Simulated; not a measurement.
## Data sheet: ZnF2 (DFT)

ZnF2:
```xyz
6
Lattice="4.7405 0.0000 0.0000 0.0000 4.7405 0.0000 0.0000 0.0000 3.1422" Properties=species:S:1:pos:R:3 pbc="T T T"
Zn     0.0000     0.0000     0.0000
Zn     2.3703     2.3703     1.5711
F      1.4415     1.4415     0.0000
F      0.9288     3.8118     1.5711
F      3.2990     3.2990     0.0000
F      3.8118     0.9288     1.5711
```

Space group P4_2/mnm (No. 136), rutile; conventional cell a = b = 4.741 Å, c = 3.142 Å, α = β = γ = 90.00°.

Method: the unnamed program at the HSE06 level (PAW). Structure relaxed to zero pressure with the same functional. Other levels are named where they apply.

**Cell and energy**

```json
{
 "volume_per_atom": "11.77 Å³",
 "density": "4.86 g/cm³"
}
```

**Electronic structure**

```json
{
  "band_gap": "6.10 eV (indirect)",
  "valence_band_maximum": "at R",
  "conduction_band_minimum": "at Γ",
  "smallest_direct_gap_on_the_standard_path": "6.15 eV"
}
```

**Mechanics**

```json
{
  "Bulk modulus (Birch–Murnaghan fit)": "1020 kbar",
  "Pressure derivative B′": "6.1"
}
```

**Charges**

```json
{
 "bader_charges": "Zn +1.55, F -0.77 e"
}
```

Measured values beside these (the calculation is for a static lattice, so differences also hold thermal and zero-point effects unless the basis says static lattice):

```tsv
quantity	measured	HSE06	basis and source
gap (eV)	7.50	6.10	temperature not stated; midpoint of the printed range; as given in Dominik Kurzydłowski, Anna Oleksiak, Sharad Babu Pillai et al., Inorganic Chemistry (2020), arXiv:1912.01850
a (Å)	4.704	4.741	room temperature; as given in Dominik Kurzydłowski, Anna Oleksiak, Sharad Babu Pillai et al., Inorganic Chemistry (2020), arXiv:1912.01850
c (Å)	3.134	3.142	room temperature; as given in Dominik Kurzydłowski, Anna Oleksiak, Sharad Babu Pillai et al., Inorganic Chemistry (2020), arXiv:1912.01850
```

The cell was relaxed with HSE06 under the symmetry of its start. The hybrid was solved on a coarse mesh, the path and, where they were found, the r²SCAN edge points; its band edges are the extreme levels among these.

Potentials: the later of the program's two PAW sets.
